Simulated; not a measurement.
# NaC (quartet): from Hartree-Fock to the top rungs at distance C1–Na2 = 4.100 Å, cc-pVTZ, part 2 of 2

Gaussian basis; cc-pVTZ, core rule «outside noble gas», up to 6 orbitals frozen. Earlier steps stand in the parts before.

### Step 8. CCSDT(Q) on UHF

in.yaml reads:

```yaml
crystal:
  periodic: [false, false, false]
  atoms:
    - {symbol: C, position_ang: [0.000000, 0.000000, 0.000000]}
    - {symbol: Na, position_ang: [0.000000, 0.000000, 4.100000]}
basis:
  gaussian: {orbitals: cc-pVTZ}
magnetization: {spin_polarized: true, initial_magnetization: 3}
correlation: {method: ccsdt_q, electrons: outside_noble_gas}
```

Run with:

```console
$ dft run in.yaml --threads 1 --pin off --events-out ev --progress --plain --max-ram 2393MiB
```

What it wrote, shortened:

```text
Functional definition: HF
  name "HF"
  cite "Fock, Z. Phys. 61, 126 (1930) doi:10.1007/BF01340294"
  parent pbe
[...]
671 factors; integrals over basis functions are off by at most 1.8e-7 eV
[...]
mean field -5430.05193970 eV, -199.5507281626 hartree, gradient 1.1e-6 eV, S^2 3.759334; 16 other end points of the search recorded, 0 dependent functions left out
determinant -5430.05193970 eV, -199.5507281626 hartree, with singles and doubles -5432.61054151 eV, -199.6447550447 hartree
determinant -5429.98003795 eV, -199.5480858221 hartree, with singles and doubles -5432.42795228 eV, -199.6380450142 hartree
determinant -5428.66083881 eV, -199.4996061479 hartree, with singles and doubles -5431.73127025 eV, -199.6124424220 hartree
determinant -5428.06631614 eV, -199.4777578428 hartree, with singles and doubles -5430.50388858 eV, -199.5673369776 hartree
determinant -5427.98473905 eV, -199.4747599399 hartree, with singles and doubles -5430.42344379 eV, -199.5643806861 hartree
determinant -5427.82090669 eV, -199.4687392117 hartree, with singles and doubles -5430.29773415 eV, -199.5597609420 hartree
determinant -5430.05193970 eV, -199.5507281626 hartree, with singles and doubles -5432.59500596 eV, -199.6441841240 hartree
determinant -5429.98003795 eV, -199.5480858221 hartree, with singles and doubles -5432.37249627 eV, -199.6360070436 hartree
6 core orbitals not correlated: weight in the atoms' cores, before any rotation towards them, 1.000 or more for the frozen orbitals, at most 0.000 for the correlated occupied ones
reference -5430.05193970 eV, -199.5507281626 hartree; 4, 1 occupied and 54, 57 virtual orbitals, 671 factors
second order -1.89707244 eV of doubles, -0.00000000 eV of singles
cycle   1  -2.26527199 eV  change   -3.7e-1 eV  update   6.7e-2
[...]
cycle  29  -2.64165804 eV  change   -1.7e-8 eV  update   2.3e-7
perturbative correction -0.00328641 eV, -0.0001207733 hartree
Total energy: -5432.69688415 eV, -199.6479280782 hartree
```

It took 34 s on 1 thread of Arm Neoverse V1, shared host; peak memory 0.35 GiB.

From the report: ⟨S²⟩ of the determinant 3.759 (pure quartet: 3.75); correlation -2.6449 eV; T1 0.115; largest double amplitude 0.06.

### Step 9. CASSCF and MRCISD+Q, 5 electrons in 5 orbitals

in.yaml reads:

```yaml
crystal:
  periodic: [false, false, false]
  atoms:
    - {symbol: C, position_ang: [0.000000, 0.000000, 0.000000]}
    - {symbol: Na, position_ang: [0.000000, 0.000000, 4.100000]}
basis:
  gaussian: {orbitals: cc-pVTZ}
magnetization: {spin_polarized: false, initial_magnetization: 3}
correlation: {method: fic_mrcisd_q, electrons: outside_noble_gas, active_space: {window: {electrons: 5, orbitals: 5}}}
```

The command is unchanged.

What it wrote, shortened:

```text
Functional definition: HF
  name "HF"
  cite "Fock, Z. Phys. 61, 126 (1930) doi:10.1007/BF01340294"
  parent pbe
[...]
365 factors; integrals over basis functions are off by at most 9.8e-4 eV
[...]
mean field -5429.92691116 eV, -199.5461334486 hartree, gradient 3.8e-6 eV, S^2 3.750000; 13 other end points of the search recorded, 0 dependent functions left out
reference -5429.92691116 eV, -199.5461334486 hartree; 10, 7 occupied and 54, 57 virtual orbitals, 365 factors
state -5430.43030891 eV, -199.5646329746 hartree
contracted CI cycle   1: correlation 0.00000000 eV, 0.0000000000 hartree, residual 1.27e1 eV
contracted CI cycle   2: correlation -2.00430250 eV, -0.0736567583 hartree, residual 2.17e0 eV
contracted CI cycle   3: correlation -2.06815105 eV, -0.0760031494 hartree, residual 6.27e-1 eV
contracted CI cycle   4: correlation -2.07362881 eV, -0.0762044531 hartree, residual 1.39e-1 eV
contracted CI cycle   5: correlation -2.07399158 eV, -0.0762177848 hartree, residual 3.92e-2 eV
contracted CI cycle   6: correlation -2.07402018 eV, -0.0762188359 hartree, residual 1.12e-2 eV
contracted CI cycle   7: correlation -2.07402281 eV, -0.0762189324 hartree, residual 4.27e-3 eV
contracted CI cycle   8: correlation -2.07402316 eV, -0.0762189452 hartree, residual 1.40e-3 eV
contracted CI cycle   9: correlation -2.07402319 eV, -0.0762189463 hartree, residual 4.00e-4 eV
state -5430.43030891 eV, -199.5646329746 hartree; corrected -5432.58652472 eV, -199.6438724440 hartree
Total energy: -5432.58652472 eV, -199.6438724440 hartree
```

Wall time 3.9 s (1 thread of Arm Neoverse V1, shared host).

From the report: 11 determinants; active occupations 1.95, 1.00, 1.00, 1.00, 0.04.

### Step 10. CASSCF and NEVPT2, 5 electrons in 5 orbitals

Edit in.yaml of step 9 so:

```diff
@@ -8,2 +8,2 @@
 magnetization: {spin_polarized: false, initial_magnetization: 3}
-correlation: {method: fic_mrcisd_q, electrons: outside_noble_gas, active_space: {window: {electrons: 5, orbitals: 5}}}
+correlation: {method: sc_nevpt2, electrons: outside_noble_gas, active_space: {window: {electrons: 5, orbitals: 5}}}
```

Launched as before.

What it wrote, shortened:

```text
Functional definition: HF
  name "HF"
  cite "Fock, Z. Phys. 61, 126 (1930) doi:10.1007/BF01340294"
  parent pbe
[...]
365 factors; integrals over basis functions are off by at most 9.8e-4 eV
[...]
mean field -5429.92691116 eV, -199.5461334486 hartree, gradient 3.8e-6 eV, S^2 3.750000; 13 other end points of the search recorded, 0 dependent functions left out
reference -5429.92691116 eV, -199.5461334486 hartree; 10, 7 occupied and 54, 57 virtual orbitals, 365 factors
state -5430.43030891 eV, -199.5646329746 hartree
state -5430.43030891 eV, -199.5646329746 hartree; corrected -5432.12963694 eV, -199.6270821277 hartree
Total energy: -5432.12963694 eV, -199.6270821277 hartree
```

It took 3.4 s on 1 thread of Arm Neoverse V1, shared host.

From the report: 11 determinants; active occupations 1.95, 1.00, 1.00, 1.00, 0.04.

### Step 11. Full CI

Edit in.yaml of step 10 so:

```diff
@@ -8,2 +8,2 @@
 magnetization: {spin_polarized: false, initial_magnetization: 3}
-correlation: {method: sc_nevpt2, electrons: outside_noble_gas, active_space: {window: {electrons: 5, orbitals: 5}}}
+correlation: {method: fci, electrons: outside_noble_gas}
```

Launched as before.

What it wrote, shortened:

```text
Functional definition: HF
  name "HF"
  cite "Fock, Z. Phys. 61, 126 (1930) doi:10.1007/BF01340294"
  parent pbe
[...]
671 factors; integrals over basis functions are off by at most 1.8e-7 eV
[...]
mean field -5429.92692238 eV, -199.5461338606 hartree, gradient 4.4e-6 eV, S^2 3.750000; 15 other end points of the search recorded, 0 dependent functions left out
[...]
determinant -5429.92692238 eV, -199.5461338606 hartree, with singles and doubles -5432.60812995 eV, -199.6446664217 hartree
determinant -5429.84559159 eV, -199.5431450093 hartree, with singles and doubles -5432.42782861 eV, -199.6380404697 hartree
determinant -5427.93399170 eV, -199.4728950093 hartree, with singles and doubles -5430.51124622 eV, -199.5676073658 hartree
determinant -5429.92692238 eV, -199.5461338606 hartree, with singles and doubles -5432.59156138 eV, -199.6440575381 hartree
determinant -5429.84559159 eV, -199.5431450093 hartree, with singles and doubles -5432.36608943 eV, -199.6357715967 hartree
6 core orbitals not correlated: weight in the atoms' cores, before any rotation towards them, 1.000 or more for the frozen orbitals, at most 0.000 for the correlated occupied ones
reference -5429.92692238 eV, -199.5461338606 hartree; 4, 1 occupied and 54, 57 virtual orbitals, 671 factors
state -5432.69423958 eV, -199.6478308923 hartree
Total energy: -5432.69423958 eV, -199.6478308923 hartree
```

Run time: 13 min. Hardware: 1 thread of Arm Neoverse V1, shared host; peak memory 1.2 GiB.

From the report: 6,150,380 determinants, symmetry A2.

### Step 12. How many determinants matter

Natural occupations of the FCI state about the gap (report; correlated orbitals 1 to 10): 1.926, 0.982, 0.982, 0.979, 0.053, 0.014, 0.014, 0.013, 0.007, 0.007. The count of effectively unpaired electrons, Σ n²(2 − n)², is 3.03; a single determinant of this spin has 3.

### Step 13. Misses and costs

The yardstick is full CI for this spin, exact in this basis with these frozen cores. Rows without a time are mean-field rows or come out of runs for another level: lower rungs of the coupled-cluster runs, CASSCF and MRCISD of the multireference runs, or the Hartree-Fock search. The times of RCCSD(T), UCCSD(T) include forces.

Differences are taken before rounding.

| method | energy from the lowest ROHF (meV) | from FCI (meV) | time |
| --- | --- | --- | --- |
| ROHF | 0.0 | +2767.3 |  |
| UHF | -125.0 | +2642.3 |  |
| RMP2 | -2028.5 | +738.8 |  |
| UMP2 | -2022.1 | +745.2 |  |
| CISD | -2613.4 | +154.0 | 3.5 s |
| RCCSD | -2665.5 | +101.8 |  |
| UCCSD | -2668.1 | +99.2 |  |
| RCCSD(T) | -2741.3 | +26.0 | 10 s |
| UCCSD(T) | -2741.7 | +25.6 | 10 s |
| BCCD(T) | -2744.3 | +23.1 | 7.5 s |
| RCCSDT | -2764.9 | +2.5 |  |
| UCCSDT | -2766.7 | +0.6 |  |
| RCCSDT(Q) | -2767.7 | -0.4 | 34 s |
| UCCSDT(Q) | -2770.0 | -2.6 | 34 s |
| CASSCF pair | -503.4 | +2263.9 |  |
| NEVPT2 pair | -2202.7 | +564.6 | 3.4 s |
| MRCISD pair | -2577.4 | +189.9 |  |
| MRCISD+Q pair | -2659.6 | +107.7 | 3.9 s |
| FCI | -2767.3 | 0 | 13 min |

Among the levels timed on like hardware and quicker than the yardstick, those that no quicker one beats, quickest first: NEVPT2 pair (3.4 s, +564.6 meV); CISD (3.5 s, +154.0 meV); MRCISD+Q pair (3.9 s, +107.7 meV); BCCD(T) (7.5 s, +23.1 meV); RCCSDT(Q) (34 s, -0.4 meV).

### Step 14. Summary of results

This closing draws on all 2 parts.

| quantity | value |
| --- | --- |
| FCI from the ROHF energy | -2.7673 eV |
| RMP2 from FCI | +738.8 meV |
| UMP2 from FCI | +745.2 meV |
| RCCSD from FCI | +101.8 meV |
| RCCSD(T) from FCI | +26.0 meV |
| UCCSD(T) from FCI | +25.6 meV |
| RCCSDT(Q) from FCI | -0.4 meV |
| UCCSDT(Q) from FCI | -2.6 meV |
| NEVPT2 pair from FCI | +564.6 meV |
| MRCISD+Q pair from FCI | +107.7 meV |
| levels within 1 kcal/mol (43 meV) | RCCSD(T), UCCSD(T), BCCD(T), RCCSDT, UCCSDT, RCCSDT(Q), UCCSDT(Q) |
| T1 diagnostic | 0.101 |
| effectively unpaired electrons | 3.03 |

What this shows: RCCSD(T) lands +26.0 meV from the yardstick (0.9 % of the correlation energy). UCCSDT(Q) falls below full CI: unrestricted runs freeze a spin-polarised core, another one than full CI's, and coupled cluster isn't variational. The occupations are near whole numbers, but T1 = 0.101 shows that the orbitals relax strongly. Of the multireference levels listed MRCISD+Q pair comes nearest in total energy (+107.7 meV), which doesn't show that its space is the better one. These misses are within one basis, not against nature; the frozen cores of restricted and unrestricted runs differ, which can shift their rows.

Levels on UHF freeze UHF's core orbitals, full CI those of ROHF, so the U rows can settle a little off it for that reason alone.

With open shells the CI space here admits some higher excitations, so it is larger than plain CISD.

For cost: RCCSDT(Q) gets within 0.4 meV in 34 s, where FCI took 13 min; the quickest level in the cost chart, NEVPT2 pair, takes 3.4 s and misses by 564.6 meV.
